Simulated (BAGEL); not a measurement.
# CHCl2F (dichlorofluoromethane): B3LYP/def2-SVPD (density fitting with qzvpp-jkfit)

What is the energy change on altering one bond length of CHCl2F (dichlorofluoromethane) at B3LYP/def2-SVPD (density fitting with qzvpp-jkfit)? 

The calculation is run with BAGEL 1.2.2.

4 further runs of the same task are left out: 4 set aside as unsound or not needed.

**The experiment to reproduce.**

From NIST CCCBDB, for the gas: dipole moment 1.29 D.

How close the calculation comes is told below.

## 1. The molecule

CHCl2F: 5 atoms, total charge 0, spin state singlet. SMILES: `FC(Cl)Cl`. The shape is that of a PBE0-D4/def2-TZVP optimisation.

Bond lengths: F1–C2 1.340 Å, C2–Cl3 1.759 Å, C2–Cl4 1.759 Å, C2–H5 1.088 Å. Angles: F1–C2–Cl3 109.4°, F1–C2–Cl4 109.4°, Cl3–C2–Cl4 111.6°, F1–C2–H5 109.7°, Cl3–C2–H5 108.4°, Cl4–C2–H5 108.4°.

## 2. The energy at B3LYP/def2-SVPD (density fitting with qzvpp-jkfit)

File input.json:

```json
{ "bagel": [

{
  "title": "molecule",
  "basis": "def2-svpd.json",
  "df_basis": "qzvpp-jkfit",
  "angstrom": true,
  "geometry": [
    { "atom": "F", "xyz": [      -0.590600,       0.132500,       1.230400 ] },
    { "atom": "C", "xyz": [       0.006400,       0.099400,       0.030700 ] },
    { "atom": "Cl", "xyz": [       1.459900,      -0.886800,       0.126900 ] },
    { "atom": "Cl", "xyz": [      -1.120400,      -0.525200,      -1.167100 ] },
    { "atom": "H", "xyz": [       0.294600,       1.106400,      -0.262500 ] }
  ]
},

{ "title": "ks", "xc_func": "b3lyp" },

{ "title": "print", "file": "orbitals.molden", "orbitals": true }

]}
```

The basis set def2-SVPD is read from a file made from the Basis Set Exchange's data (not shown).

Launch:

```sh
$ BAGEL_NUM_THREADS=1 BAGEL input.json > input.out
```

Standard output:

```text
* using 1 threads per process

  ===============================================================
  ===============================================================

  *** Geometry ***

  { "atom" : "F", "xyz" : [     -1.116072,      0.250389,      2.325119 ] },
  { "atom" : "C", "xyz" : [      0.012094,      0.187839,      0.058015 ] },
  { "atom" : "Cl", "xyz" : [      2.758811,     -1.675809,      0.239806 ] },
  { "atom" : "Cl", "xyz" : [     -2.117249,     -0.992484,     -2.205499 ] },
  { "atom" : "H", "xyz" : [      0.556713,      2.090793,     -0.496053 ] },

  Number of auxiliary basis functions:      426

  Since a DF basis is specified, we compute 2- and 3-index integrals:
    o Being stored without compression. Storage requirement is 0.038 GB

  Number of basis functions:      105
  Number of electrons      :       50

    * METHOD: MOLECULE                             0.16

  *** Kohn-Sham DFT ***

    * Removing 8759 points whose weight is below 1.00e-10
    * Grid points: 65771

  === Nuclear Repulsion ===
   211.9542605243

       - DIIS with orbital gradients will be used.

  === KS iteration (b3lyp / def2-svpd.json) ===
      0      -1036.92318400          0.09703413           0.31
      1      -1028.19966464          0.15303311           0.29
      2      -1030.86440280          0.14785393           0.29
      3      -1053.51224123          0.07617352           0.29
      4      -1056.51419509          0.06386413           0.29
      5      -1058.51853962          0.01114893           0.29
      6      -1058.55360883          0.00840700           0.29
      7      -1058.58966410          0.00203096           0.29
      8      -1058.59063518          0.00163424           0.29
      9      -1058.59177870          0.00039054           0.29
     10      -1058.59187733          0.00005516           0.29
     11      -1058.59187911          0.00001637           0.29
     12      -1058.59187926          0.00000513           0.29
     13      -1058.59187928          0.00000276           0.29
     14      -1058.59187928          0.00000125           0.29
     15      -1058.59187928          0.00000025           0.29
     16      -1058.59187928          0.00000013           0.29
     17      -1058.59187928          0.00000003           0.29
     18      -1058.59187928          0.00000000           0.29
    * SCF iteration converged.

    * Permanent dipole moment:
           (   -0.163231,    -0.424089,     0.206907) a.u.

    * METHOD: KS                                   5.83

    * METHOD: PRINT                                0.02

  ===============================================================
```

It took 6.3 s on 1 thread of Arm Neoverse V2, shared host; peak memory 0.35 GiB.

## 3. The distorted shape

File input.json:

```json
{ "bagel": [

{
  "title": "molecule",
  "basis": "def2-svpd.json",
  "df_basis": "qzvpp-jkfit",
  "angstrom": true,
  "geometry": [
    { "atom": "F", "xyz": [   -0.889116,    0.149051,    1.830283 ] },
    { "atom": "C", "xyz": [    0.006400,    0.099400,    0.030700 ] },
    { "atom": "Cl", "xyz": [    1.459900,   -0.886800,    0.126900 ] },
    { "atom": "Cl", "xyz": [   -1.120400,   -0.525200,   -1.167100 ] },
    { "atom": "H", "xyz": [    0.294600,    1.106400,   -0.262500 ] }
  ]
},
{
  "title": "ks",
  "xc_func": "b3lyp"
},
{
  "title": "print",
  "file": "orbitals.molden",
  "orbitals": true
}

]}
```

The basis set def2-SVPD is read from a file made from the Basis Set Exchange's data (not shown).

Launch:

```sh
$ BAGEL_NUM_THREADS=1 BAGEL input.json > input.out
```

Standard output:

```text
* using 1 threads per process

  ===============================================================
  ===============================================================

  *** Geometry ***

  { "atom" : "F", "xyz" : [     -1.680186,      0.281666,      3.458734 ] },
  { "atom" : "C", "xyz" : [      0.012094,      0.187839,      0.058015 ] },
  { "atom" : "Cl", "xyz" : [      2.758811,     -1.675809,      0.239806 ] },
  { "atom" : "Cl", "xyz" : [     -2.117249,     -0.992484,     -2.205499 ] },
  { "atom" : "H", "xyz" : [      0.556713,      2.090793,     -0.496053 ] },

  Number of auxiliary basis functions:      426

  Since a DF basis is specified, we compute 2- and 3-index integrals:
    o Being stored without compression. Storage requirement is 0.038 GB

  Number of basis functions:      105
  Number of electrons      :       50

    * METHOD: MOLECULE                             0.16

  *** Kohn-Sham DFT ***

    * Removing 7976 points whose weight is below 1.00e-10
    * Grid points: 66554

  === Nuclear Repulsion ===
   193.1490955546

       - DIIS with orbital gradients will be used.

  === KS iteration (b3lyp / def2-svpd.json) ===
      0      -1033.31419862          0.09321985           0.32
      1       -998.12431511          0.17140920           0.29
      2      -1017.12524041          0.11145451           0.30
      3      -1038.94089909          0.14896998           0.30
      4      -1055.36067695          0.06328086           0.30
      5      -1052.83392391          0.07935289           0.30
      6      -1056.63772901          0.05167936           0.30
      7      -1056.81180801          0.04879560           0.29
      8      -1045.77200786          0.08336832           0.30
      9      -1057.69735450          0.03165145           0.30
     10      -1058.31565787          0.01465221           0.30
     11      -1058.44642010          0.00959155           0.30
     12      -1058.44952407          0.00881830           0.30
     13      -1058.47255265          0.00673276           0.30
     14      -1058.50085816          0.00090962           0.30
     15      -1058.50137609          0.00048836           0.30
     16      -1058.50154830          0.00011666           0.30
     17      -1058.50155487          0.00006984           0.30
     18      -1058.50155782          0.00002792           0.30
     19      -1058.50155771          0.00003264           0.30
     20      -1058.50155836          0.00000265           0.30
     21      -1058.50155836          0.00000098           0.30
     22      -1058.50155836          0.00000024           0.30
     23      -1058.50155836          0.00000012           0.30
     24      -1058.50155836          0.00000005           0.30
     25      -1058.50155836          0.00000002           0.30
     26      -1058.50155836          0.00000003           0.30
     27      -1058.50155836          0.00000000           0.30
    * SCF iteration converged.

    * Permanent dipole moment:
           (   -0.695957,    -0.113854,     1.355884) a.u.

    * METHOD: KS                                   8.62

    * METHOD: PRINT                                0.02

  ===============================================================
```

Wall time 9 s (1 thread of Arm Neoverse V2, shared host); peak memory 0.35 GiB.

## 4. Summary of results

At B3LYP/def2-SVPD (density fitting with qzvpp-jkfit):

| quantity | value |
| --- | --- |
| first shape: total energy | -1058.59188 Eh |
| first shape: dipole moment | 1.27 D |
| first shape: HOMO energy | -9.00 eV |
| first shape: LUMO energy | -0.81 eV |
| first shape: HOMO–LUMO gap | 8.19 eV |
| distorted shape: total energy | -1058.50156 Eh |
| distorted shape: dipole moment | 3.88 D |
| distorted shape: HOMO energy | -9.52 eV |
| distorted shape: LUMO energy | -4.21 eV |
| distorted shape: HOMO–LUMO gap | 5.31 eV |
| energy change with the F1–C2 bond stretched from 1.340 to 2.011 Å | 2.458 eV |

With the F1–C2 bond stretched from 1.340 to 2.011 Å the energy rises by 2.46 eV (237 kJ/mol). The first shape isn't relaxed at this level, so the change isn't measured from a minimum. The measured dipole moment is 1.29 D (NIST CCCBDB); the computed value is 0.02 D (1.6 %) too low.
